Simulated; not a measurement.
C₂H₆O₃, closed shell: at a first-order saddle point.

The input file, in.yaml:

```yaml
crystal:
  periodic: [false, false, false]
  atoms:
    - {symbol: H, position_ang: [0.899895, 0.162526, 0.785054]}
    - {symbol: C, position_ang: [0.482237, 0.860387, -0.481695]}
    - {symbol: C, position_ang: [-0.717394, 0.134824, -0.504838]}
    - {symbol: O, position_ang: [-1.864095, 0.760797, -0.740859]}
    - {symbol: O, position_ang: [-0.791923, -1.096992, -0.178160]}
    - {symbol: H, position_ang: [0.107233, -1.208549, 0.626275]}
    - {symbol: O, position_ang: [0.945628, -0.825048, 1.414665]}
    - {symbol: H, position_ang: [0.405722, 1.926918, -0.649468]}
    - {symbol: H, position_ang: [1.307025, 0.376317, -0.998984]}
    - {symbol: H, position_ang: [-2.575100, 0.141724, -0.523549]}
    - {symbol: H, position_ang: [1.800672, -1.232804, 1.251459]}
basis:
  gaussian: {orbitals: def2-TZVPP}
hamiltonian: {xc: lda}
```

Launched with

```bash
dft run in.yaml --threads 4 --pin off --events-out ev --progress --plain --max-ram 9574MiB
```

What the program printed:

```
Functional definition: SPW92
  name "SPW92"
  cite "Dirac, Proc. Camb. Phil. Soc. 26, 376 (1930) doi:10.1017/S0305004100016108"
  cite "Slater, Phys. Rev. 81, 385 (1951) doi:10.1103/PhysRev.81.385"
  cite "Perdew & Wang, Phys. Rev. B 45, 13244 (1992) doi:10.1103/PhysRevB.45.13244"
  exchange = slater_x
  correlation = pw_c
1167 factors; their error is unknown
mean field evaluation 1: about -8237.6476 eV, gradient 9.1e1 eV
mean field evaluation 2: about -8211.1466 eV, gradient 1.4e2 eV
mean field evaluation 4: about -8252.0191 eV, gradient 1.4e1 eV
mean field evaluation 8: about -8252.3667 eV, gradient 1.9e-1 eV
mean field evaluation 16: about -8252.3424 eV, gradient 1.1e-3 eV
mean field -8252.34240790 eV, -303.2679898519 hartree, gradient 5.8e-5 eV, S^2 0.000000; 0 other end points of the search recorded, 0 dependent functions left out
reference -8252.34244085 eV, -303.2679910627 hartree; 21, 21 occupied and 218, 218 virtual orbitals, 1167 factors
Total energy: -8252.34244085 eV, -303.2679910627 hartree
```

The lines “mean field evaluation” count trial sets of orbitals through the whole run, from several starts and some on an approximate energy, so they need not fall steadily or lie above the final value.

The run took about 1.1 s on 4 CPU threads of an Intel Xeon Platinum 8259CL (shared host).
